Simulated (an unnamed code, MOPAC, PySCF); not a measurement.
Species: C3H6O, charge 0, multiplicity 1. SMILES: CCC=O
Structure (B3LYP-D3(BJ)/def2-TZVP (unnamed code) minimum search):
```
C
H 1 1.0974
H 1 1.0974 2 104.64
C 1 1.5046 2 106.76 3 -112.95
O 4 1.2036 1 124.95 2 -124.25
H 4 1.1116 5 120.34 1 -180.00
C 1 1.5207 2 111.77 3 121.15
H 7 1.0900 1 110.90 2 -178.90
H 7 1.0900 8 107.31 1 121.26
H 7 1.0903 8 108.46 9 116.98
```
Charge 0, spin multiplicity 1.

PM7 beside other levels, property by property. Terms: spin-orbit terms left out; dispersion terms only where a functional's name holds one; valence correlation only; PM7 with its own dispersion and hydrogen-bond terms; UHF or UKS for open shells; six Cartesian d functions in 6-31G* and its kin unless marked 5d; non-relativistic. CBS marks a two-point X^-3 extrapolation of the correlation energy; Hartree-Fock from the larger set. The bracket is a focal-point correction in the basis named. First-principles rows: single points at B3LYP-D3(BJ) geometries (unnamed code), with unscaled harmonic terms from B3LYP/6-31G* (unnamed code) at its own minima, enthalpies of formation by atomisation with measured atoms. Semi-empirical rows: MOPAC heats of formation at their own minima for 298 K, the proton's as measured; dipoles at the shared geometry.

Measured values: CRC Handbook, as tabulated in the package chemicals; CRC Handbook, as tabulated in the package chemicals; G2/97 table in ASE (Curtiss et al.); NIST CCCBDB, as tabulated in the package chemicals; they hold spin-orbit and core effects, anharmonicity and other conformers. Coupled cluster (unnamed code) is a level with limits of its own, used here on species with T1 under 0.025 (0.045 for open shells) and stable references: RI-MP2/CBS(cc-pVTZ,cc-pVQZ)+[CCSD(T)-MP2]/cc-pVTZ.

```tsv
property	PM7 (MOPAC)	PBE/6-31G* (unnamed code)	BP86/def2-SVP (PySCF)	B3LYP/STO-3G (unnamed code)	to compare with
size of the dipole moment (D)	2.96	2.41	2.41	1.60	2.52 measured
enthalpy of formation at 298 K (kcal/mol)	-44.8	-69.5	-80.1	-177.1	-44.4 measured
proton affinity at O (heteroatom site), enthalpy at 298 K, to CCC=[OH+] (kcal/mol)	188.1	189.4	190.3	225.9	188.3 coupled cluster
C-C bond dissociation enthalpy at 298 K, to [CH2]C (C2H5) + [CH]=O (CHO) (kcal/mol)	57.7	84.4	81.2	92.4	83.3 measured
```

As the rows show:
- size of the dipole moment: PM7 lies 0.44 D above the measured value.
- enthalpy of formation at 298 K: PM7 lies 0.4 kcal/mol below the measured value.
- proton affinity at O (heteroatom site), enthalpy at 298 K, to CCC=[OH+]: PM7 lies 0.2 kcal/mol below coupled cluster.
- C-C bond dissociation enthalpy at 298 K, to [CH2]C (C2H5) + [CH]=O (CHO): PM7 lies 25.6 kcal/mol below the measured value.

The properties are those with a value to compare with, at most eight drawn at random. No case is left out for the size of its miss. Left out are saddle points of the reference geometry, anions that the best level run finds unbound, excited spin states, species near biochemistry, 298 K rows of species without real B3LYP wavenumbers, cases with under five habitual levels, runs that failed or that the program found above a lower state of the same kind, table entries that another table contradicts, and a share of species set aside by lot.
